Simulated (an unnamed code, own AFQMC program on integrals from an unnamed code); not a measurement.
# BSiH₃ (singlet): quantum Monte Carlo beside coupled cluster at distance Si1–B2 = 2.011 Å, cc-pVDZ

How near does AFQMC come to the top of the ladder for BSiH₃ (singlet)?

The runs use the unnamed code, Gaussian basis, and an in-house AFQMC program on its integrals; all values are calculated; cc-pVDZ, frozen cores.

Plan: PBE (unrestricted); r2SCAN (unrestricted); PBE0 (unrestricted); B3LYP (unrestricted); wB97M-V (unrestricted); B2PLYP (unrestricted); CCSD(T) on RHF; CCSDT(Q) on RHF; Phaseless AFQMC, CISD trial on RHF; Phaseless AFQMC, single-determinant trial on RHF; Free-projection AFQMC, CISD trial on RHF; Free-projection AFQMC, CISD trial on RHF; UHF; CCSD(T) on UHF; CCSDT(Q) on UHF; Phaseless AFQMC, CISD trial on UHF; Phaseless AFQMC, single-determinant trial on UHF; Free-projection AFQMC, CISD trial on UHF.

7 further runs of the same task are left out: 7 that didn't finish.

## (1) The geometry

The geometry derives from a PBE0/def2-TZVP stationary point (not a proven minimum). One bond is set to the value named and the two fragments are kept rigid.

5 atoms, charge 0, spin multiplicity 1.

Atoms are counted from 1 here; the program's logs count them from 0.

Bond lengths: Si1–B2 2.011 Å, Si1–H3 1.477 Å, Si1–H4 1.477 Å, B2–H5 1.179 Å. Angles: B2–Si1–H3 121.0°, B2–Si1–H4 121.0°, H3–Si1–H4 118.0°, Si1–B2–H5 180.0°.

## (2) PBE (unrestricted)

File in.yaml:

```yaml
crystal:
  periodic: [false, false, false]
  atoms:
    - {symbol: Si, position_ang: [0.000000, 0.000000, 0.558741]}
    - {symbol: B, position_ang: [0.000000, 0.000000, -1.452259]}
    - {symbol: H, position_ang: [0.000000, 1.265985, 1.319712]}
    - {symbol: H, position_ang: [0.000000, -1.265985, 1.319712]}
    - {symbol: H, position_ang: [0.000000, 0.000000, -2.631634]}
basis:
  gaussian: {orbitals: cc-pVDZ}
magnetization: {spin_polarized: true, initial_magnetization: 0}
hamiltonian: {xc: {name: PBE}}
output: {orbitals: {seedname: orbitals}}
```

The run is started by

```bash
dft run in.yaml --threads 1 --pin off --events-out ev --progress --plain --max-ram 1382MiB
```

Output:

```text
Functional definition: PBE
  name "PBE"
  cite "Perdew, Burke & Ernzerhof, Phys. Rev. Lett. 77, 3865 (1996) doi:10.1103/PhysRevLett.77.3865"
  parent pbe
  parameter kappa = 0.804
  parameter beta = 0.06672455060314922
  exchange = pbe_x(kappa = kappa, mu = beta*pi^2/3)
  correlation = pbe_c(beta = beta)
566 factors; their error is unknown
mean field evaluation 1: about -8592.3610 eV, gradient 1.1e1 eV
mean field evaluation 2: about -8589.7148 eV, gradient 1.8e1 eV
mean field evaluation 4: about -8593.5201 eV, gradient 9.6e-1 eV
mean field evaluation 8: about -8593.5109 eV, gradient 9.6e-3 eV
mean field evaluation 16: about -8593.5052 eV, gradient 6.4e-1 eV
mean field evaluation 32: about -8592.3610 eV, gradient 1.1e1 eV
mean field evaluation 64: about -8590.0537 eV, gradient 1.8e0 eV
mean field -8593.51188822 eV, -315.8057370004 hartree, gradient 7.3e-6 eV, S^2 0.062523; 11 other end points of the search recorded, 0 dependent functions left out
reference -8593.51191878 eV, -315.8057381234 hartree; 11, 11 occupied and 36, 36 virtual orbitals, 566 factors
Total energy: -8593.51191878 eV, -315.8057381234 hartree
```

It took 4.4 s on 1 thread of Intel Xeon 6975P-C (Granite Rapids), shared host.

From the report: ⟨S²⟩ of the determinant 0.063 (pure singlet: 0.00).

## (3) r2SCAN (unrestricted)

Edit in.yaml of step 2 so:

```diff
@@ -11,3 +11,2 @@
 magnetization: {spin_polarized: true, initial_magnetization: 0}
-hamiltonian: {xc: {name: PBE}}
-output: {orbitals: {seedname: orbitals}}
+hamiltonian: {xc: {name: r2SCAN}}
```

Same command.

Output, cut to the lines that bear on the results:

```text
Functional definition: r2SCAN
  name "r2SCAN"
  cite "Furness, Kaplan, Ning, Perdew & Sun, J. Phys. Chem. Lett. 11, 8208 (2020) doi:10.1021/acs.jpclett.0c02405"
  cite "Furness, Kaplan, Ning, Perdew & Sun, J. Phys. Chem. Lett. 11, 9248 (2020) doi:10.1021/acs.jpclett.0c03077"
  parent r2scan
[...]
566 factors; their error is unknown
[...]
mean field -8597.61837966 eV, -315.9566477775 hartree, gradient 1.3e-5 eV, S^2 0.297671; 13 other end points of the search recorded, 0 dependent functions left out
reference -8597.61838968 eV, -315.9566481459 hartree; 11, 11 occupied and 36, 36 virtual orbitals, 566 factors
Total energy: -8597.61838968 eV, -315.9566481459 hartree
```

Run time: 8.5 s. Hardware: 1 thread of Intel Xeon 6975P-C (Granite Rapids), shared host.

From the report: ⟨S²⟩ of the determinant 0.298 (pure singlet: 0.00).

## (4) PBE0 (unrestricted)

Edit in.yaml of step 3 so:

```diff
@@ -11,2 +11,3 @@
 magnetization: {spin_polarized: true, initial_magnetization: 0}
-hamiltonian: {xc: {name: r2SCAN}}
+hamiltonian: {xc: {name: PBE0}}
+output: {orbitals: {seedname: orbitals}}
```

Same command.

Output, cut to the lines that bear on the results:

```text
Functional definition: PBE0
  name "PBE0"
  cite "Adamo & Barone, J. Chem. Phys. 110, 6158 (1999) doi:10.1063/1.478522"
  cite "Perdew, Burke & Ernzerhof, Phys. Rev. Lett. 77, 3865 (1996) doi:10.1103/PhysRevLett.77.3865"
  parent pbe
[...]
446 factors; integrals over basis functions are off by at most 1.2e-3 eV
[...]
mean field -8594.46041358 eV, -315.8405946646 hartree, gradient 4.2e-6 eV, S^2 0.039156; 6 other end points of the search recorded, 0 dependent functions left out
reference -8594.46043661 eV, -315.8405955108 hartree; 11, 11 occupied and 36, 36 virtual orbitals, 446 factors
Total energy: -8594.46043661 eV, -315.8405955108 hartree
```

Run time: 3.6 s. Hardware: 1 thread of Intel Xeon 6975P-C (Granite Rapids), shared host.

From the report: ⟨S²⟩ of the determinant 0.039 (pure singlet: 0.00).

## (5) B3LYP (unrestricted)

Edit in.yaml of step 4 so:

```diff
@@ -11,3 +11,2 @@
 magnetization: {spin_polarized: true, initial_magnetization: 0}
-hamiltonian: {xc: {name: PBE0}}
-output: {orbitals: {seedname: orbitals}}
+hamiltonian: {xc: {name: B3LYP}}
```

Same command.

Output, cut to the lines that bear on the results:

```text
Functional definition: B3LYP
  name "B3LYP"
  cite "Stephens, Devlin, Chabalowski & Frisch, J. Phys. Chem. 98, 11623 (1994) doi:10.1021/j100096a001"
  cite "Becke, Phys. Rev. A 38, 3098 (1988) doi:10.1103/PhysRevA.38.3098"
  cite "Lee, Yang & Parr, Phys. Rev. B 37, 785 (1988) doi:10.1103/PhysRevB.37.785"
  cite "Vosko, Wilk & Nusair, Can. J. Phys. 58, 1200 (1980) doi:10.1139/p80-159"
[...]
446 factors; integrals over basis functions are off by at most 1.2e-3 eV
[...]
mean field -8599.66768589 eV, -316.0319583924 hartree, gradient 3.2e-6 eV, S^2 0.000000; 3 other end points of the search recorded, 0 dependent functions left out
reference -8599.66790219 eV, -316.0319663413 hartree; 11, 11 occupied and 36, 36 virtual orbitals, 446 factors
Total energy: -8599.66790219 eV, -316.0319663413 hartree
```

Wall time 1.8 s (1 thread of Intel Xeon 6975P-C (Granite Rapids), shared host).

From the report: ⟨S²⟩ of the determinant 0.000 (pure singlet: 0.00).

## (6) wB97M-V (unrestricted)

Edit in.yaml of step 5 so:

```diff
@@ -11,2 +11,3 @@
 magnetization: {spin_polarized: true, initial_magnetization: 0}
-hamiltonian: {xc: {name: B3LYP}}
+hamiltonian: {xc: {name: wB97M-V}}
+output: {orbitals: {seedname: orbitals}}
```

The command is unchanged.

Output, cut to the lines that bear on the results:

```text
Functional definition: wB97M-V
  name "wB97M-V"
  cite "Mardirossian & Head-Gordon, J. Chem. Phys. 144, 214110 (2016) doi:10.1063/1.4952647"
  cite "Becke, J. Chem. Phys. 107, 8554 (1997) doi:10.1063/1.475007"
  cite "Vydrov & Van Voorhis, J. Chem. Phys. 133, 244103 (2010) doi:10.1063/1.3521275"
  # Of w^i u^j: cxij and so on, Table III.
[...]
  gx(w, u) = 1 - cx + cx01*u + cx10*w
  gss(w, u) = css00 + css04*u^4 + css10*w + css20*w^2 + css43*w^4*u^3
  gos(w, u) = cos00 + cos10*w + (cos20 + cos21*u)*w^2 + (cos60 + cos61*u)*w^6
[...]
      + integral(e_c_pw_mod_opposite_spin*gos(b97_w_opposite, b97_u_opposite)) + vv10(b, c)
446 factors; integrals over basis functions are off by at most 1.2e-3 eV
169 factors; integrals over basis functions are off by at most 1.3e-5 eV
[...]
mean field -8597.59440844 eV, -315.9557668515 hartree, gradient 2.0e-5 eV, S^2 0.000000; 3 other end points of the search recorded, 0 dependent functions left out
reference -8597.59444468 eV, -315.9557681832 hartree; 11, 11 occupied and 36, 36 virtual orbitals, 446 factors
Total energy: -8597.59444468 eV, -315.9557681832 hartree
```

It took 4.3 s on 1 thread of Intel Xeon 6975P-C (Granite Rapids), shared host.

From the report: ⟨S²⟩ of the determinant 0.000 (pure singlet: 0.00).

## (7) B2PLYP (unrestricted)

Edit in.yaml of step 6 so:

```diff
@@ -11,3 +11,3 @@
 magnetization: {spin_polarized: true, initial_magnetization: 0}
-hamiltonian: {xc: {name: wB97M-V}}
-output: {orbitals: {seedname: orbitals}}
+hamiltonian: {xc: {name: B2PLYP}}
+correlation: {electrons: outside_noble_gas}
```

Same command.

Output, cut to the lines that bear on the results:

```text
Functional definition: B2PLYP
  name "B2PLYP"
  cite "Grimme, J. Chem. Phys. 124, 034108 (2006) doi:10.1063/1.2148954"
  cite "Becke, Phys. Rev. A 38, 3098 (1988) doi:10.1103/PhysRevA.38.3098"
  cite "Lee, Yang & Parr, Phys. Rev. B 37, 785 (1988) doi:10.1103/PhysRevB.37.785"
[...]
446 factors; integrals over basis functions are off by at most 1.2e-3 eV
[...]
mean field -8592.80489934 eV, -315.7797556383 hartree, gradient 1.6e-6 eV, S^2 0.145864; 7 other end points of the search recorded, 0 dependent functions left out
6 core orbitals not correlated: weight in the atoms' cores, before any rotation towards them, 1.000 or more for the frozen orbitals, at most 0.000 for the correlated occupied ones
reference -8592.80503907 eV, -315.7797607734 hartree; 5, 5 occupied and 36, 36 virtual orbitals, 446 factors
second order -5.95587456 eV of doubles, -0.00000000 eV of singles
Total energy: -8594.41312520 eV, -315.8388568488 hartree
```

Run time: 4.5 s. Hardware: 1 thread of Intel Xeon 6975P-C (Granite Rapids), shared host.

From the report: ⟨S²⟩ of the determinant 0.146 (pure singlet: 0.00).

## (8) CCSD(T) on RHF

Edit in.yaml of step 7 so:

```diff
@@ -10,4 +10,3 @@
   gaussian: {orbitals: cc-pVDZ}
-magnetization: {spin_polarized: true, initial_magnetization: 0}
-hamiltonian: {xc: {name: B2PLYP}}
-correlation: {electrons: outside_noble_gas}
+magnetization: {spin_polarized: false}
+correlation: {method: ccsd_t, electrons: outside_noble_gas, hamiltonian_folder: ham}
```

Same command.

Output, cut to the lines that bear on the results:

```text
Functional definition: HF
  name "HF"
  cite "Fock, Z. Phys. 61, 126 (1930) doi:10.1007/BF01340294"
  parent pbe
[...]
446 factors; integrals over basis functions are off by at most 1.2e-3 eV
[...]
mean field -8577.74902919 eV, -315.2264626155 hartree, gradient 1.6e-6 eV, S^2 0.000000; 1 other end points of the search recorded, 0 dependent functions left out; unrestricted orbitals would lower it
determinant -8577.74902919 eV, -315.2264626155 hartree, with singles and doubles -8583.62526483 eV, -315.4424102923 hartree
determinant -8574.39372179 eV, -315.1031573430 hartree, with singles and doubles -8579.86689436 eV, -315.3042927252 hartree
6 core orbitals not correlated: weight in the atoms' cores, before any rotation towards them, 1.000 or more for the frozen orbitals, at most 0.000 for the correlated occupied ones
reference -8577.74902919 eV, -315.2264626155 hartree; 5, 5 occupied and 36, 36 virtual orbitals, 446 factors
second order -4.79406901 eV of doubles, -0.00000000 eV of singles
cycle   1  -5.87641548 eV  change   -1.8e-4 eV  update   4.9e-4
[...]
cycle   7  -5.87646140 eV  change    6.6e-7 eV  update   1.2e-6
perturbative correction -0.23619204 eV, -0.0086798972 hartree
Total energy: -8583.86168262 eV, -315.4510984860 hartree
```

Run time: 0.85 s. Hardware: 1 thread of Intel Xeon 6975P-C (Granite Rapids), shared host.

From the report: correlation -6.1127 eV; T1 0.018; largest double amplitude 0.19.

This run also writes the integrals to the folder ham.

## (9) CCSDT(Q) on RHF

Edit in.yaml of step 8 so:

```diff
@@ -11,2 +11,2 @@
 magnetization: {spin_polarized: false}
-correlation: {method: ccsd_t, electrons: outside_noble_gas, hamiltonian_folder: ham}
+correlation: {method: ccsdt_q, electrons: outside_noble_gas}
```

The command is unchanged.

Output, cut to the lines that bear on the results:

```text
Functional definition: HF
  name "HF"
  cite "Fock, Z. Phys. 61, 126 (1930) doi:10.1007/BF01340294"
  parent pbe
[...]
866 factors; integrals over basis functions are off by at most 2.2e-7 eV
[...]
mean field -8577.74904913 eV, -315.2264633484 hartree, gradient 1.6e-6 eV, S^2 0.000000; 1 other end points of the search recorded, 0 dependent functions left out; unrestricted orbitals would lower it
determinant -8577.74904913 eV, -315.2264633484 hartree, with singles and doubles -8583.62527244 eV, -315.4424105720 hartree
determinant -8574.39373812 eV, -315.1031579433 hartree, with singles and doubles -8579.86690665 eV, -315.3042931767 hartree
6 core orbitals not correlated: weight in the atoms' cores, before any rotation towards them, 1.000 or more for the frozen orbitals, at most 0.000 for the correlated occupied ones
reference -8577.74904913 eV, -315.2264633484 hartree; 5, 5 occupied and 36, 36 virtual orbitals, 866 factors
second order -4.79410340 eV of doubles, -0.00000000 eV of singles
cycle   1  -5.51913330 eV  change   -7.3e-1 eV  update   9.4e-2
[...]
cycle  16  -6.15306727 eV  change    8.8e-7 eV  update   1.0e-6
perturbative correction -0.01611704 eV, -0.0005922904 hartree
Total energy: -8583.91823344 eV, -315.4531766903 hartree
```

Run time: 6.5 s. Hardware: 1 thread of Intel Xeon 6975P-C (Granite Rapids), shared host.

From the report: correlation -6.1692 eV; T1 0.019; largest double amplitude 0.22.

## (10) Phaseless AFQMC, CISD trial on RHF

It reads the integrals that the CCSD(T) run on this determinant wrote.

The run is started by

```bash
afqmc ham --method phaseless --trial cisd --walkers 60 --populations 1 --least-time 40 --time-step 0.005 --steps-per-block 50 --equilibration-blocks 28 --max-blocks 300 --target-error 0.00038 --factor-cut 1e-05 --seed 9993 --release-times 0.24,0.51,0.99,1.62,2.4 --release-step 0.03 --release-every 4 --taylor-order 6
```

Output:

```text
orbitals 41  electrons 5 5  factors 311 of 446
reference energy -315.22646262 Eh
CCSD correlation -0.21595553 Eh in 11 cycles, weight of the determinant in the CISD state 0.8505
energy of the start -315.442418 Eh
 block  time / (1/Eh)  mean weight  energy / Eh
     1     0.250  0.9988  -315.439493
     2     0.500  0.9996  -315.439441
     3     0.750  0.9994  -315.440052
     4     1.000  0.9997  -315.441930
     5     1.250  0.9989  -315.442381
     6     1.500  1.0012  -315.446690
     7     1.750  1.0022  -315.447569
     8     2.000  0.9987  -315.447428
     9     2.250  0.9995  -315.446617
    10     2.500  0.9991  -315.448241
    17     4.250  0.9993  -315.445161
    25     6.250  0.9994  -315.459622
    33     8.250  1.0017  -315.449786
    41    10.250  1.0007  -315.453732
    49    12.250  0.9985  -315.454209
    57    14.250  0.9970  -315.447479
    65    16.250  1.0002  -315.448802
    73    18.250  1.0002  -315.453195
    81    20.250  1.0006  -315.448740
    89    22.250  0.9995  -315.448422
    97    24.250  0.9986  -315.445527
   105    26.250  1.0002  -315.453810
   113    28.250  1.0017  -315.449395
   121    30.250  1.0007  -315.451895
   129    32.250  1.0018  -315.449005
   137    34.250  0.9998  -315.448828
   145    36.250  0.9994  -315.459338
   153    38.250  0.9998  -315.447430
   161    40.250  0.9990  -315.454590
   169    42.250  0.9994  -315.449857
   177    44.250  1.0007  -315.453907
   185    46.250  1.0024  -315.450394
   193    48.250  1.0012  -315.449167
   201    50.250  0.9984  -315.446482
   209    52.250  0.9968  -315.455017
   217    54.250  0.9992  -315.455597
   225    56.250  0.9976  -315.451655
   233    58.250  0.9965  -315.464788
   241    60.250  0.9997  -315.444638
   249    62.250  1.0009  -315.446095
   257    64.250  0.9994  -315.443929
   265    66.250  1.0001  -315.451783
   273    68.250  0.9994  -315.447482
   281    70.250  1.0017  -315.451865
   289    72.250  1.0007  -315.454064
   297    74.250  0.9994  -315.451142
   305    76.250  0.9990  -315.455300
   313    78.250  0.9992  -315.447341
   321    80.250  1.0021  -315.450198
blocks merged  error / Eh  count
     1  0.000277  300
     2  0.000352  150
     4  0.000422  75
     8  0.000511  37
    16  0.000560  18
    32  0.000505  9
released: time / (1/Eh)  energy / Eh  error  mean overlap
  0.24  -315.452130  0.000477  0.9983
  0.51  -315.452477  0.000496  1.0105
  0.99  -315.452907  0.000495  1.0034
  1.62  -315.453174  0.000499  1.0053
  2.40  -315.453250  0.000668  0.9936
energy -315.451984 +/- 0.000560 Eh
```

Energy -8583.8858 ± 0.0152 eV. Caveats: constraint bias not in the error.

## (11) Phaseless AFQMC, single-determinant trial on RHF

It reads the integrals that the CCSD(T) run on this determinant wrote.

The run is started by

```bash
afqmc ham --method phaseless --trial hf --walkers 120 --populations 1 --least-time 40 --time-step 0.005 --steps-per-block 20 --equilibration-blocks 112 --max-blocks 600 --target-error 0.00114 --factor-cut 1e-05 --seed 5060 --taylor-order 6
```

Output:

```text
orbitals 41  electrons 5 5  factors 311 of 446
reference energy -315.22646262 Eh
CCSD correlation -0.21595553 Eh in 11 cycles, weight of the determinant in the CISD state 0.8505
energy of the start -315.226463 Eh
 block  time / (1/Eh)  mean weight  energy / Eh
     1     0.100  0.9992  -315.261147
     2     0.200  0.9986  -315.289626
     3     0.300  1.0023  -315.306000
     4     0.400  1.0024  -315.327805
     5     0.500  1.0029  -315.344905
     6     0.600  1.0007  -315.354609
     7     0.700  1.0010  -315.360440
     8     0.800  1.0006  -315.364695
     9     0.900  1.0021  -315.376383
    10     1.000  1.0000  -315.385738
    18     1.800  1.0002  -315.416503
    35     3.500  0.9997  -315.434970
    52     5.200  1.0008  -315.455912
    69     6.900  1.0002  -315.429639
    86     8.600  0.9997  -315.441591
   103    10.300  1.0001  -315.474125
   120    12.000  1.0001  -315.434761
   137    13.700  1.0007  -315.449584
   154    15.400  0.9993  -315.459289
   171    17.100  1.0000  -315.468436
   188    18.800  1.0017  -315.448194
   205    20.500  0.9992  -315.457504
   222    22.200  1.0005  -315.443305
   239    23.900  0.9996  -315.448474
   256    25.600  1.0008  -315.454651
   273    27.300  1.0003  -315.449107
   290    29.000  1.0004  -315.434264
   307    30.700  1.0009  -315.458620
   324    32.400  0.9982  -315.455419
   341    34.100  0.9995  -315.439599
   358    35.800  1.0010  -315.486126
   375    37.500  0.9992  -315.450596
   392    39.200  1.0010  -315.454952
   409    40.900  1.0001  -315.441774
   426    42.600  1.0018  -315.440756
   443    44.300  0.9984  -315.439650
   460    46.000  0.9990  -315.437593
   477    47.700  1.0004  -315.449769
   494    49.400  1.0005  -315.432622
   511    51.100  0.9990  -315.430097
   528    52.800  0.9997  -315.488356
   545    54.500  0.9992  -315.513247
   562    56.200  1.0003  -315.471844
   579    57.900  1.0017  -315.453933
   596    59.600  1.0000  -315.469258
   613    61.300  0.9999  -315.447580
   630    63.000  1.0025  -315.452798
   647    64.700  0.9986  -315.425279
   664    66.400  1.0002  -315.465505
   681    68.100  0.9999  -315.436395
   698    69.800  1.0001  -315.479724
blocks merged  error / Eh  count
     1  0.000770  600
     2  0.001022  300
     4  0.001344  150
     8  0.001736  75
    16  0.002181  37
    32  0.002815  18
    64  0.003712  9
energy -315.457277 +/- 0.002815 Eh
```

Energy -8584.0298 ± 0.0766 eV. The run doesn't count as converged. Caveats: constraint bias not in the error; error not settled; error above the target. The error still grows with block length (0.0593 to 0.1010 eV), so the bar may be too small.

## (12) Free-projection AFQMC, CISD trial on RHF

It reads the integrals that the CCSD(T) run on this determinant wrote.

The run is started by

```bash
afqmc ham --method free --trial cisd --walkers 60 --time-step 0.03 --max-blocks 80 --target-error 0.00038 --factor-cut 1e-05 --seed 5378 --times 0,0.21,0.42,0.81,1.2,1.8,2.4,3 --taylor-order 8
```

Output:

```text
orbitals 41  electrons 5 5  factors 311 of 446
reference energy -315.22646262 Eh
CCSD correlation -0.21595553 Eh in 11 cycles, weight of the determinant in the CISD state 0.8505
repeat  energy at the last time / Eh  error
    10  -315.456249  0.001819
    20  -315.454803  0.001005
    30  -315.453256  0.000864
    40  -315.453259  0.000731
    50  -315.453129  0.000627
    60  -315.452917  0.000592
    70  -315.452863  0.000547
    80  -315.452923  0.000506
time / (1/Eh)  energy / Eh  error  mean overlap
  0.00  -315.442135  0.000245  1.1735
  0.21  -315.445497  0.000251  1.1793
  0.42  -315.447708  0.000248  1.1791
  0.81  -315.449985  0.000324  1.1764
  1.20  -315.450908  0.000341  1.1874
  1.80  -315.451190  0.000401  1.2152
  2.40  -315.451980  0.000484  1.2111
  3.00  -315.452923  0.000506  1.2091
energy -315.452923 +/- 0.000506 Eh
```

Energy -8583.9113 ± 0.0138 eV. The run doesn't count as converged. Caveats: remainder of the start not in the error; start not forgotten.

## (13) Free-projection AFQMC, CISD trial on RHF (settings varied)

It reads the integrals that the CCSD(T) run on this determinant wrote.

The run is started by

```bash
afqmc ham --method free --trial cisd --walkers 50 --time-step 0.05 --max-blocks 120 --target-error 0.00076 --factor-cut 1e-06 --seed 7782 --times 0.0,0.4,0.8,1.6,2.4 --taylor-order 4
```

Output:

```text
orbitals 41  electrons 5 5  factors 358 of 446
reference energy -315.22646262 Eh
CCSD correlation -0.21595585 Eh in 11 cycles, weight of the determinant in the CISD state 0.8505
repeat  energy at the last time / Eh  error
    10  -315.456988  0.000896
    20  -315.454913  0.001036
    30  -315.453487  0.000859
    40  -315.453569  0.000674
time / (1/Eh)  energy / Eh  error  mean overlap
  0.00  -315.442876  0.000379  1.1775
  0.40  -315.448465  0.000402  1.1551
  0.80  -315.450478  0.000525  1.1656
  1.60  -315.453334  0.000742  1.1294
  2.40  -315.453426  0.000665  1.1306
energy -315.453426 +/- 0.000665 Eh
```

Energy -8583.9250 ± 0.0181 eV. Caveats: remainder of the start not in the error.

(Continued in part 2 of 2.)
